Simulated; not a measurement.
# CHAl (triplet): correlated methods under varied settings at scale of all distances = 1.000, part 2 of 2

Gaussian basis; the settings change from run to run. Earlier steps stand in the parts before.

## Step 5: CASCI(2,3)/cc-pVDZ

File in.yaml:

```yaml
crystal:
  periodic: [false, false, false]
  atoms:
    - {symbol: Al, position_ang: [0.000000, 0.000000, 0.105100]}
    - {symbol: C, position_ang: [0.000000, 0.000000, -1.811100]}
    - {symbol: H, position_ang: [0.000000, 0.000000, 1.706000]}
basis:
  gaussian: {orbitals: cc-pVDZ}
magnetization: {spin_polarized: false, initial_magnetization: 2}
correlation: {active_space: {window: {electrons: 2, orbitals: 3}, fixed_orbitals: true}}
scf: {lower_state_search: off}
```

Started as:

```
> dft run in.yaml --threads 1 --pin off --events-out ev --progress --plain --max-ram 2393MiB
```

Log, cut to the lines that bear on the results:

```text
Functional definition: HF
  name "HF"
  cite "Fock, Z. Phys. 61, 126 (1930) doi:10.1007/BF01340294"
  parent pbe
[...]
357 factors; integrals over basis functions are off by at most 9.9e-4 eV
[...]
mean field -7623.79844138 eV, -280.1694251247 hartree, gradient 2.2e-6 eV, S^2 2.000000; 0 other end points of the search recorded, 0 dependent functions left out
reference -7623.79844138 eV, -280.1694251247 hartree; 11, 9 occupied and 26, 28 virtual orbitals, 357 factors
state -7623.79844138 eV, -280.1694251247 hartree
WARN: the results are in doubt because the space or a class takes a part of the degenerate orbitals at 2.0173 eV
Total energy: -7623.79844138 eV, -280.1694251247 hartree
In doubt: the space or a class takes a part of the degenerate orbitals at 2.0173 eV
Checks for a lower state left out: stability, starts, cluster_reference, orbital_swaps, neighbouring_geometries, increment
```

Run time: 0.68 s. Hardware: 1 thread of Intel Xeon at 2.50GHz, shared host.

From the report: 4 determinants; active occupations 1.00, 1.00, 0.00. With so small a space the active step adds no correlation: the energy is the mean field's. The program marks this result as in doubt; its last lines say why.

## Step 6: CASCI(4,5)/cc-pVDZ

Changes to in.yaml since step 5:

```diff
@@ -9,3 +9,5 @@
 magnetization: {spin_polarized: false, initial_magnetization: 2}
-correlation: {active_space: {window: {electrons: 2, orbitals: 3}, fixed_orbitals: true}}
-scf: {lower_state_search: off}
+hamiltonian: {pseudopotentials: {relativity: scalar}}
+correlation: {active_space: {window: {electrons: 4, orbitals: 5}, fixed_orbitals: true}}
+accuracy: high
+output: {forces: true}
```

The command is unchanged.

Log, cut to the lines that bear on the results:

```text
Functional definition: HF
  name "HF"
  cite "Fock, Z. Phys. 61, 126 (1930) doi:10.1007/BF01340294"
  parent pbe
[...]
724 factors; integrals over basis functions are off by at most 3.2e-9 eV
[...]
mean field -7634.93194301 eV, -280.5785737629 hartree, gradient 2.7e-8 eV, S^2 2.000000; 5 other end points of the search recorded, 0 dependent functions left out
reference -7634.93194301 eV, -280.5785737629 hartree; 11, 9 occupied and 26, 28 virtual orbitals, 724 factors
state -7635.00802909 eV, -280.5813698747 hartree
[...]
Total energy: -7635.00802909 eV, -280.5813698747 hartree
Relativity: scalar
Atom 0 at     0.000000     0.000000     0.105100 Å, force     0.000000     0.000000     0.078127 eV/Å
Atom 1 at     0.000000     0.000000    -1.811100 Å, force    -0.000000    -0.000000     0.150088 eV/Å
Atom 2 at     0.000000     0.000000     1.706000 Å, force    -0.000000     0.000000    -0.228215 eV/Å
Dipole moment:    -0.000000     0.000000     0.888924 e Å
```

Run time: 5.5 s. Hardware: 1 thread of Intel Xeon at 2.50GHz, shared host.

From the report: 24 determinants; active occupations 2.00, 1.00, 1.00, 0.01, 0.01.

## Step 7: MRCISD+Q(4,6)/6-31G

File in.yaml:

```yaml
crystal:
  periodic: [false, false, false]
  atoms:
    - {symbol: Al, position_ang: [0.000000, 0.000000, 0.105100]}
    - {symbol: C, position_ang: [0.000000, 0.000000, -1.811100]}
    - {symbol: H, position_ang: [0.000000, 0.000000, 1.706000]}
basis:
  gaussian: {orbitals: 6-31G, point_charges: [{charge: 0.50, position_ang: [4.376, -0.319, 0.096]}]}
magnetization: {spin_polarized: false, initial_magnetization: 2}
correlation: {method: fic_mrcisd_q, electrons: valence, active_space: {window: {electrons: 4, orbitals: 6}, states: [{multiplicity: 3, weights: [0.5, 1, 1]}]}}
```

Same command.

Log, cut to the lines that bear on the results:

```text
Functional definition: HF
  name "HF"
  cite "Fock, Z. Phys. 61, 126 (1930) doi:10.1007/BF01340294"
  parent pbe
[...]
501 factors; integrals over basis functions are off by at most 1.2e-7 eV
[...]
mean field -7622.25952869 eV, -280.1128711264 hartree, gradient 2.7e-6 eV, S^2 2.000000; 10 other end points of the search recorded, 0 dependent functions left out
reference -7622.25952869 eV, -280.1128711264 hartree; 11, 9 occupied and 13, 15 virtual orbitals, 501 factors
state -7623.60869584 eV, -280.1624521044 hartree
state -7623.24697203 eV, -280.1491589997 hartree
state -7623.11110837 eV, -280.1441661022 hartree
contracted CI cycle   1: correlation 0.00000000 eV, 0.0000000000 hartree, residual 9.09e0 eV
contracted CI cycle   2: correlation -1.83938897 eV, -0.0675962979 hartree, residual 2.17e0 eV
[...]
contracted CI cycle   2: correlation -1.95049852 eV, -0.0716794984 hartree, residual 2.32e0 eV
contracted CI cycle   3: correlation -2.10678223 eV, -0.0774228189 hartree, residual 8.87e-1 eV
contracted CI cycle   4: correlation -2.12704938 eV, -0.0781676229 hartree, residual 3.59e-1 eV
contracted CI cycle   5: correlation -2.12978459 eV, -0.0782681402 hartree, residual 1.36e-1 eV
contracted CI cycle   6: correlation -2.13021275 eV, -0.0782838746 hartree, residual 5.28e-2 eV
contracted CI cycle   7: correlation -2.13027998 eV, -0.0782863453 hartree, residual 2.19e-2 eV
contracted CI cycle   8: correlation -2.13029189 eV, -0.0782867830 hartree, residual 9.46e-3 eV
contracted CI cycle   9: correlation -2.13029414 eV, -0.0782868657 hartree, residual 3.53e-3 eV
contracted CI cycle  10: correlation -2.13029445 eV, -0.0782868770 hartree, residual 1.18e-3 eV
state -7623.11110837 eV, -280.1441661022 hartree; corrected -7625.39125320 eV, -280.2279598791 hartree
Total energy: -7625.51023205 eV, -280.2323322713 hartree
```

It took 8 s on 1 thread of Intel Xeon at 2.50GHz, shared host.

From the report: 225 determinants; active occupations (of the averaged states) 1.29, 1.29, 1.17, 0.11, 0.11, 0.03.

## Step 8: MP2 on ROHF/def2-SVPD

File in.yaml:

```yaml
crystal:
  periodic: [false, false, false]
  atoms:
    - {symbol: Al, position_ang: [0.000000, 0.000000, 0.105100]}
    - {symbol: C, position_ang: [0.000000, 0.000000, -1.811100]}
    - {symbol: H, position_ang: [0.000000, 0.000000, 1.706000]}
basis:
  gaussian: {orbitals: def2-SVPD}
magnetization: {spin_polarized: false, initial_magnetization: 2}
correlation: {method: mp2, electrons: outside_noble_gas}
scf: {lower_state_search: light}
output: {forces: true}
```

Launched as before.

Log, cut to the lines that bear on the results:

```text
Functional definition: HF
  name "HF"
  cite "Fock, Z. Phys. 61, 126 (1930) doi:10.1007/BF01340294"
  parent pbe
[...]
493 factors; integrals over basis functions are off by at most 9.3e-4 eV
[...]
mean field -7620.75413721 eV, -280.0575490096 hartree, gradient 5.0e-6 eV, S^2 2.000000; 7 other end points of the search recorded, 0 dependent functions left out
[...]
6 core orbitals not correlated: weight in the atoms' cores, before any rotation towards them, 1.000 or more for the frozen orbitals, at most 0.000 for the correlated occupied ones
reference -7620.75413721 eV, -280.0575490096 hartree; 5, 3 occupied and 41, 43 virtual orbitals, 493 factors
second order -4.15283972 eV of doubles, -0.06044873 eV of singles
[...]
Total energy: -7624.96742566 eV, -280.2123845045 hartree
Atom 0 at     0.000000     0.000000     0.105100 Å, force    -0.000000    -0.000000     0.272824 eV/Å
Atom 1 at     0.000000     0.000000    -1.811100 Å, force     0.000000    -0.000000    -0.113127 eV/Å
Atom 2 at     0.000000     0.000000     1.706000 Å, force    -0.000000     0.000000    -0.159697 eV/Å
Dipole moment:    -0.000000    -0.000000     0.825164 e Å
```

Run time: 16 s. Hardware: 1 thread of Intel Xeon at 2.50GHz, shared host.

## Step 9: CASCI(2,3)/6-31G*

File in.yaml:

```yaml
crystal:
  periodic: [false, false, false]
  atoms:
    - {symbol: Al, position_ang: [0.000000, 0.000000, 0.105100]}
    - {symbol: C, position_ang: [0.000000, 0.000000, -1.811100]}
    - {symbol: H, position_ang: [0.000000, 0.000000, 1.706000]}
basis:
  gaussian: {orbitals: "6-31G*"}
magnetization: {spin_polarized: false, initial_magnetization: 2}
correlation: {active_space: {window: {electrons: 2, orbitals: 3}, fixed_orbitals: true}}
```

Same command.

Log:

```text
Functional definition: HF
  name "HF"
  cite "Fock, Z. Phys. 61, 126 (1930) doi:10.1007/BF01340294"
  parent pbe
  exchange = exact_x
  correlation = 0
341 factors; integrals over basis functions are off by at most 1.1e-3 eV
mean field evaluation 1: about -7622.4618 eV, gradient 1.1e1 eV
mean field evaluation 2: about -7622.4750 eV, gradient 1.1e1 eV
mean field evaluation 4: about -7623.0592 eV, gradient 3.5e0 eV
mean field evaluation 8: about -7623.1104 eV, gradient 1.5e-1 eV
mean field evaluation 16: about -7622.9787 eV, gradient 2.3e0 eV
mean field evaluation 32: about -7622.2261 eV, gradient 2.3e-3 eV
mean field -7623.11050385 eV, -280.1441438865 hartree, gradient 1.6e-6 eV, S^2 2.000000; 7 other end points of the search recorded, 0 dependent functions left out
reference -7623.11050385 eV, -280.1441438865 hartree; 11, 9 occupied and 25, 27 virtual orbitals, 341 factors
state -7623.11050385 eV, -280.1441438865 hartree
Total energy: -7623.11050385 eV, -280.1441438865 hartree
```

It took 3.1 s on 1 thread of Intel Xeon at 2.50GHz, shared host.

From the report: 2 determinants; active occupations 1.00, 1.00, 0.00. With so small a space the active step adds no correlation: the energy is the mean field's.

## Step 10: CCSDT(Q)/B/6-31G

Changes to in.yaml since step 9:

```diff
@@ -7,4 +7,5 @@
 basis:
-  gaussian: {orbitals: "6-31G*"}
+  gaussian: {orbitals: 6-31G}
 magnetization: {spin_polarized: false, initial_magnetization: 2}
-correlation: {active_space: {window: {electrons: 2, orbitals: 3}, fixed_orbitals: true}}
+hamiltonian: {xc: {name: PBE}}
+correlation: {method: ccsdt_q_b, electrons: all}
```

Launched as before.

Log, cut to the lines that bear on the results:

```text
Functional definition: PBE
  name "PBE"
  cite "Perdew, Burke & Ernzerhof, Phys. Rev. Lett. 77, 3865 (1996) doi:10.1103/PhysRevLett.77.3865"
  parent pbe
[...]
501 factors; integrals over basis functions are off by at most 1.2e-7 eV
[...]
mean field -7637.78918985 eV, -280.6835756474 hartree, gradient 2.1e-6 eV, S^2 2.000000; 5 other end points of the search recorded, 0 dependent functions left out
[...]
unrestricted determinant -7622.67789807 eV, -280.1282459175 hartree, S^2 2.7392
reference -7621.83662542 eV, -280.0973297176 hartree; 11, 9 occupied and 13, 15 virtual orbitals, 501 factors
second order -3.18523647 eV of doubles, -0.43557285 eV of singles
cycle   1  -3.53399999 eV  change    6.8e-2 eV  update   1.2e-1
[...]
cycle  20  -4.04522871 eV  change    7.1e-9 eV  update   1.5e-6
perturbative correction -0.02374770 eV, -0.0008727118 hartree
Total energy: -7625.90560183 eV, -280.2468618426 hartree
```

Wall time 57 s (1 thread of Intel Xeon at 2.50GHz, shared host); peak memory 0.47 GiB.

From the report: correlation -4.0690 eV; T1 0.015; largest double amplitude 0.09. The orbitals are Kohn-Sham ones, so correlation energy and T1 don't compare with those on Hartree-Fock orbitals.

## Step 11: All runs side by side

Where basis and cores are those of an earlier FCI/6-31G run (-7625.7878 eV), and the state is the same kind, the miss against it is given. † marks a result that the program doubts.

| level | correlated | functions | energy (eV) | from FCI (meV) | time |
| --- | --- | --- | --- | --- | --- |
| CCSD(T) on UHF/6-31G (beside a point charge) | outside noble gas | 24 | -7625.4782 |  | 9.5 s |
| MRCISD+Q(4,4)/6-31G (mean of several states) | valence | 24 | -7624.9112 |  | 8 s |
| CISD/6-31G | outside noble gas | 24 | -7625.4141 | 373.7 | 4.2 s |
| CASCI(2,3)/cc-pVDZ † |  | 37 | -7623.7984 |  | 0.68 s |
| CASCI(4,5)/cc-pVDZ (relativity set) |  | 37 | -7635.0080 |  | 5.5 s |
| MRCISD+Q(4,6)/6-31G (mean of several states, beside a point charge) | valence | 24 | -7625.5102 |  | 8 s |
| MP2 on ROHF/def2-SVPD | outside noble gas | 52 | -7624.9674 |  | 16 s |
| CASCI(2,3)/6-31G* |  | 36 | -7623.1105 |  | 3.1 s |
| CCSDT(Q)/B/6-31G (on PBE orbitals) | all | 24 | -7625.9056 |  | 57 s |

## Step 12: What came out

What follows sums up all 2 parts.

| quantity | value |
| --- | --- |
| runs | 9 |
| quickest | CASCI(2,3)/cc-pVDZ †, 0.68 s |
| slowest | CCSDT(Q)/B/6-31G (on PBE orbitals), 57 s |

Total energies in different bases, with other cores or another treatment of relativity can't be set against each other. CCSDT(Q)/B/6-31G (on PBE orbitals) took 84 times as long as CASCI(2,3)/cc-pVDZ †; the jobs differ in more than the method.
